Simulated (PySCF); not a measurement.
# C4H4 (triplet): electronic structure in real space, part 2 of 3

For C4H4 (triplet), the scripts below analyse its density (charges, bond critical points, surface potential), see where an electron leaves and enters and measure its response to a uniform field.

PySCF 2.14.0; Gaussian basis, gas phase. Earlier steps stand in the parts before.

### 4 Removing and adding an electron (BLYP/def2-svpd)

Input file input.py:

```python
import numpy as np
from pyscf import gto, scf, dft
from pyscf.scf import atom_ks, atom_hf
from scipy.linalg import block_diag

def solve(mol, dm0=None, hcore=None):
    mf = (dft.UKS if mol.spin else dft.RKS)(mol, xc='blyp')
    mf.grids.level = 3
    mf = mf.density_fit(auxbasis='def2-universal-jkfit')
    mf.conv_tol, mf.max_cycle = 1e-8, 80
    if hcore is not None:
        mf.get_hcore = lambda *args: hcore
    mf.kernel(dm0)
    if not mf.converged:
        mf = mf.newton().run(mf.mo_coeff, mf.mo_occ, max_cycle=30)
    assert mf.converged, 'SCF not converged'
    return mf

mol = gto.M(atom='''
C      0.19363     0.99282     0.00000
C      0.99282    -0.19363     0.00000
C     -0.19363    -0.99282     0.00000
C     -0.99282     0.19363     0.00000
H      0.39854     2.04351     0.00000
H      2.04351    -0.39854     0.00000
H     -0.39854    -2.04351     0.00000
H     -2.04351     0.39854     0.00000
''', basis='def2-svpd', charge=0, spin=2, verbose=4)
mf = solve(mol)
out = dict(e0=mf.e_tot, dm0=mf.make_rdm1(), c=mf.mo_coeff, occ=mf.mo_occ, eps=mf.mo_energy)
for name, dq, spin in [('cation', 1, 1), ('anion', -1, 1)]:
    ion = mol.copy().set(charge=mol.charge + dq, spin=spin).build()
    mi = solve(ion)
    if spin and dq > 0 and mol.nao < 130:
        c, _, stable, _ = mi.stability(return_status=True)
        if not stable:
            mi = solve(ion, mi.make_rdm1(c, mi.mo_occ))
    print(name, 'vertical energy change / eV', (mi.e_tot - mf.e_tot) * 27.211386)
    out.update({'e_' + name: mi.e_tot, 'dm_' + name: mi.make_rdm1(), 's2_' + name: mi.spin_square()[0], 'eps_' + name: mi.mo_energy, 'occ_' + name: mi.mo_occ})
# spherically averaged free atoms, for the promolecule
atm = atom_ks.get_atm_nrks(mol, xc='blyp')
pro = block_diag(*[(atm[a[0]][2] * atm[a[0]][3]) @ atm[a[0]][2].T for a in mol._atom])
np.savez('result.npz', pro=pro, **out)
```

Command:

```console
> OMP_NUM_THREADS=1 python input.py
```

What it wrote:

```text
[ENV] PYSCF_TMPDIR <dir>
[ENV] PYSCF_MAX_MEMORY 1375
[INPUT] verbose = 4
[INPUT] num. atoms = 8
[INPUT] num. electrons = 28
[INPUT] charge = 0
[INPUT] spin (= nelec alpha-beta = 2S) = 2
[INPUT] symmetry False subgroup None
[INPUT] Mole.unit = angstrom
[INPUT] Symbol           X                Y                Z      unit          X                Y                Z       unit  Magmom
[INPUT]  1 C      0.193630000000   0.992820000000   0.000000000000 AA    0.365907669500   1.876157890991   0.000000000000 Bohr   0.0
[INPUT]  2 C      0.992820000000  -0.193630000000   0.000000000000 AA    1.876157890991  -0.365907669500   0.000000000000 Bohr   0.0
[INPUT]  3 C     -0.193630000000  -0.992820000000   0.000000000000 AA   -0.365907669500  -1.876157890991   0.000000000000 Bohr   0.0
[INPUT]  4 C     -0.992820000000   0.193630000000   0.000000000000 AA   -1.876157890991   0.365907669500   0.000000000000 Bohr   0.0
[INPUT]  5 H      0.398540000000   2.043510000000   0.000000000000 AA    0.753131449684   3.861674232810   0.000000000000 Bohr   0.0
[INPUT]  6 H      2.043510000000  -0.398540000000   0.000000000000 AA    3.861674232810  -0.753131449684   0.000000000000 Bohr   0.0
[INPUT]  7 H     -0.398540000000  -2.043510000000   0.000000000000 AA   -0.753131449684  -3.861674232810   0.000000000000 Bohr   0.0
[INPUT]  8 H     -2.043510000000   0.398540000000   0.000000000000 AA   -3.861674232810   0.753131449684   0.000000000000 Bohr   0.0

nuclear repulsion = 100.01790782712
number of shells = 48
number of NR pGTOs = 160
number of NR cGTOs = 112
basis = def2-svpd
ecp = {}

******** <class 'pyscf.df.df_jk.DFUKS'> ********
method = DFUKS
initial guess = minao
damping factor = 0
level_shift factor = 0
DIIS = <class 'pyscf.scf.diis.CDIIS'>
diis_start_cycle = 1
diis_space = 8
diis_damp = 0
SCF conv_tol = 1e-08
SCF conv_tol_grad = None
SCF max_cycles = 80
direct_scf = False
number electrons alpha = 15  beta = 13
XC library pyscf.dft.libxc version 7.0.0
    S. Lehtola, C. Steigemann, M. J.T. Oliveira, and M. A.L. Marques.,  SoftwareX 7, 1–5 (2018)
XC functionals = blyp
    A. D. Becke.,  Phys. Rev. A 38, 3098 (1988)
    C. Lee, W. Yang, and R. G. Parr.,  Phys. Rev. B 37, 785 (1988)
    B. Miehlich, A. Savin, H. Stoll, and H. Preuss.,  Chem. Phys. Lett. 157, 200 (1989)
radial grids:
    Treutler-Ahlrichs [JCP 102, 346 (1995); DOI:10.1063/1.469408] (M4) radial grids

becke partition: Becke, JCP 88, 2547 (1988); DOI:10.1063/1.454033
pruning grids: <function nwchem_prune at 0x74e801f49ee0>
grids dens level: 3
symmetrized grids: False
atomic radii adjust function: <function treutler_atomic_radii_adjust at 0x74e801f4a3e0>
small_rho_cutoff = 0
Set gradient conv threshold to 0.0001
tot grids = 95704
init E= -154.926783091433
[... the frontier-level lines of each cycle are left out ...]


cycle= 1 E= -154.450938335694  delta_E= 0.476  |g|= 0.253  |ddm|= 4.48
cycle= 2 E= -154.405800442379  delta_E= 0.0451  |g|= 0.385  |ddm|= 1.13
cycle= 3 E= -154.489920269637  delta_E= -0.0841  |g|= 0.0167  |ddm|= 0.501
cycle= 4 E= -154.490059705899  delta_E= -0.000139  |g|= 0.0042  |ddm|= 0.136
cycle= 5 E= -154.490070144429  delta_E= -1.04e-05  |g|= 0.000552  |ddm|= 0.0184
cycle= 6 E= -154.490070411372  delta_E= -2.67e-07  |g|= 0.000131  |ddm|= 0.00295
cycle= 7 E= -154.490070427579  delta_E= -1.62e-08  |g|= 1.12e-05  |ddm|= 0.00081
cycle= 8 E= -154.490070427716  delta_E= -1.37e-10  |g|= 2.02e-06  |ddm|= 8.12e-05
Extra cycle  E= -154.490070427715  delta_E= 1.48e-12  |g|= 2.92e-06  |ddm|= 1.27e-05
converged SCF energy = -154.490070427715  <S^2> = 2.003321  2S+1 = 3.0022132

******** <class 'pyscf.df.df_jk.DFUKS'> ********
method = DFUKS
initial guess = minao
damping factor = 0
level_shift factor = 0
DIIS = <class 'pyscf.scf.diis.CDIIS'>
diis_start_cycle = 1
diis_space = 8
diis_damp = 0
SCF conv_tol = 1e-08
SCF conv_tol_grad = None
SCF max_cycles = 80
direct_scf = False
number electrons alpha = 14  beta = 13
XC library pyscf.dft.libxc version 7.0.0
    S. Lehtola, C. Steigemann, M. J.T. Oliveira, and M. A.L. Marques.,  SoftwareX 7, 1–5 (2018)
XC functionals = blyp
    A. D. Becke.,  Phys. Rev. A 38, 3098 (1988)
    C. Lee, W. Yang, and R. G. Parr.,  Phys. Rev. B 37, 785 (1988)
    B. Miehlich, A. Savin, H. Stoll, and H. Preuss.,  Chem. Phys. Lett. 157, 200 (1989)
radial grids:
    Treutler-Ahlrichs [JCP 102, 346 (1995); DOI:10.1063/1.469408] (M4) radial grids

becke partition: Becke, JCP 88, 2547 (1988); DOI:10.1063/1.454033
pruning grids: <function nwchem_prune at 0x74e801f49ee0>
grids dens level: 3
symmetrized grids: False
atomic radii adjust function: <function treutler_atomic_radii_adjust at 0x74e801f4a3e0>
small_rho_cutoff = 0
Set gradient conv threshold to 0.0001
tot grids = 95704
init E= -154.926783091433




cycle= 1 E= -154.194655403415  delta_E= 0.732  |g|= 0.164  |ddm|= 4.46
cycle= 2 E= -154.074114215442  delta_E= 0.121  |g|= 0.507  |ddm|= 1.42
cycle= 3 E= -154.183154701289  delta_E= -0.109  |g|= 0.215  |ddm|= 0.362
cycle= 4 E= -154.187869749999  delta_E= -0.00472  |g|= 0.198  |ddm|= 1.02
...


cycle= 9 E= -154.481053329737  delta_E= -0.000224  |g|= 0.00429  |ddm|= 0.0473


cycle= 10 E= -154.481065659076  delta_E= -1.23e-05  |g|= 0.000869  |ddm|= 0.0119


cycle= 11 E= -154.481065853596  delta_E= -1.95e-07  |g|= 0.000793  |ddm|= 0.00321


cycle= 12 E= -154.481065957094  delta_E= -1.03e-07  |g|= 0.000854  |ddm|= 0.00349


cycle= 13 E= -154.481066075594  delta_E= -1.19e-07  |g|= 0.000908  |ddm|= 0.00346


cycle= 14 E= -154.481065582262  delta_E= 4.93e-07  |g|= 0.000673  |ddm|= 0.016


cycle= 15 E= -154.481064894191  delta_E= 6.88e-07  |g|= 0.000698  |ddm|= 0.031


cycle= 16 E= -154.481064891475  delta_E= 2.72e-09  |g|= 0.000683  |ddm|= 0.00345


cycle= 17 E= -154.481064682782  delta_E= 2.09e-07  |g|= 0.000897  |ddm|= 0.0018


cycle= 18 E= -154.481065151967  delta_E= -4.69e-07  |g|= 0.00018  |ddm|= 0.00281


cycle= 19 E= -154.481064834635  delta_E= 3.17e-07  |g|= 0.000745  |ddm|= 0.00245


cycle= 20 E= -154.481065168132  delta_E= -3.33e-07  |g|= 1.15e-05  |ddm|= 0.00171


cycle= 21 E= -154.481065168197  delta_E= -6.49e-11  |g|= 4.83e-06  |ddm|= 4.96e-05


Extra cycle  E= -154.481065168175  delta_E= 2.2e-11  |g|= 8.43e-06  |ddm|= 1.77e-05
converged SCF energy = -154.481065168175  <S^2> = 0.75752881  2S+1 = 2.0075147
anion vertical energy change / eV 0.24504559337013399
Spherically averaged atomic KS for {'C', 'H'}

******** <class 'pyscf.scf.atom_ks.AtomSphAverageRKS'> ********
method = AtomSphAverageRKS
initial guess = vsap
damping factor = 0
level_shift factor = 0
diis_start_cycle = 1
diis_space = 12
SCF conv_tol = 1e-09
SCF conv_tol_grad = None
SCF max_cycles = 50
direct_scf = True
direct_scf_tol = 1e-13
XC library pyscf.dft.libxc version 7.0.0
    S. Lehtola, C. Steigemann, M. J.T. Oliveira, and M. A.L. Marques.,  SoftwareX 7, 1–5 (2018)
XC functionals = blyp
    A. D. Becke.,  Phys. Rev. A 38, 3098 (1988)
    C. Lee, W. Yang, and R. G. Parr.,  Phys. Rev. B 37, 785 (1988)
    B. Miehlich, A. Savin, H. Stoll, and H. Preuss.,  Chem. Phys. Lett. 157, 200 (1989)
radial grids:
    Treutler-Ahlrichs [JCP 102, 346 (1995); DOI:10.1063/1.469408] (M4) radial grids

becke partition: Becke, JCP 88, 2547 (1988); DOI:10.1063/1.454033
pruning grids: <function nwchem_prune at 0x74e801f49ee0>
grids dens level: 3
symmetrized grids: False
atomic radii adjust function: <function treutler_atomic_radii_adjust at 0x74e801f4a3e0>
User specified grid scheme (100, 434)
small_rho_cutoff = 0
Set gradient conv threshold to 3.16228e-05
tot grids = 24752
init E= 62.29819510922
cycle= 1 E= 62.2816319603677  delta_E= -0.0166  |g|=    0  |ddm|= 0.626
cycle= 2 E= 62.2748470241229  delta_E= -0.00678  |g|=    0  |ddm|= 0.466
cycle= 3 E= 62.2670834371344  delta_E= -0.00776  |g|=    0  |ddm|= 0.225
cycle= 4 E= 62.2669517000274  delta_E= -0.000132  |g|=    0  |ddm|= 0.0623
cycle= 5 E= 62.2668108055065  delta_E= -0.000141  |g|=    0  |ddm|= 0.0312
cycle= 6 E= 62.2668082814134  delta_E= -2.52e-06  |g|=    0  |ddm|= 0.00862
cycle= 7 E= 62.2668056115343  delta_E= -2.67e-06  |g|=    0  |ddm|= 0.00431
cycle= 8 E= 62.2668055631632  delta_E= -4.84e-08  |g|=    0  |ddm|= 0.00119
cycle= 9 E= 62.2668055120786  delta_E= -5.11e-08  |g|=    0  |ddm|= 0.000596
cycle= 10 E= 62.2668055111516  delta_E= -9.27e-10  |g|=    0  |ddm|= 0.000165
Extra cycle  E= 62.2668055106668  delta_E= -4.85e-10  |g|=    0  |ddm|= 0.000119
Atomic HF for atom  C  converged. SCF energy = 62.2668055106668

******** <class 'pyscf.scf.atom_ks.AtomSphAverageRKS'> ********
method = AtomSphAverageRKS
initial guess = vsap
damping factor = 0
level_shift factor = 0
diis_start_cycle = 1
diis_space = 12
SCF conv_tol = 1e-09
SCF conv_tol_grad = None
SCF max_cycles = 50
direct_scf = True
direct_scf_tol = 1e-13
XC library pyscf.dft.libxc version 7.0.0
    S. Lehtola, C. Steigemann, M. J.T. Oliveira, and M. A.L. Marques.,  SoftwareX 7, 1–5 (2018)
XC functionals = blyp
    A. D. Becke.,  Phys. Rev. A 38, 3098 (1988)
    C. Lee, W. Yang, and R. G. Parr.,  Phys. Rev. B 37, 785 (1988)
    B. Miehlich, A. Savin, H. Stoll, and H. Preuss.,  Chem. Phys. Lett. 157, 200 (1989)
radial grids:
    Treutler-Ahlrichs [JCP 102, 346 (1995); DOI:10.1063/1.469408] (M4) radial grids

becke partition: Becke, JCP 88, 2547 (1988); DOI:10.1063/1.454033
pruning grids: <function nwchem_prune at 0x74e801f49ee0>
grids dens level: 3
symmetrized grids: False
atomic radii adjust function: <function treutler_atomic_radii_adjust at 0x74e801f4a3e0>
User specified grid scheme (100, 434)
small_rho_cutoff = 0
Set gradient conv threshold to 3.16228e-05
tot grids = 26240
init E= 99.5687169677045
cycle= 1 E= 99.5578560940688  delta_E= -0.0109  |g|=    0  |ddm|= 0.278
cycle= 2 E= 99.5575594124041  delta_E= -0.000297  |g|=    0  |ddm|= 0.0464
cycle= 3 E= 99.5575490512276  delta_E= -1.04e-05  |g|=    0  |ddm|= 0.00864
cycle= 4 E= 99.557548700356  delta_E= -3.51e-07  |g|=    0  |ddm|= 0.00159
cycle= 5 E= 99.5575486884023  delta_E= -1.2e-08  |g|=    0  |ddm|= 0.000294
cycle= 6 E= 99.5575486879955  delta_E= -4.07e-10  |g|=    0  |ddm|= 5.42e-05
Extra cycle  E= 99.5575486879816  delta_E= -1.39e-11  |g|=    0  |ddm|= 9.99e-06
Atomic HF for atom  H  converged. SCF energy = 99.5575486879816
```

Run time: 72 s. Hardware: 1 thread of Intel Xeon 6975P-C (Granite Rapids), shared host; peak memory 0.51 GiB.

(Part 2 of 3 ends here.)
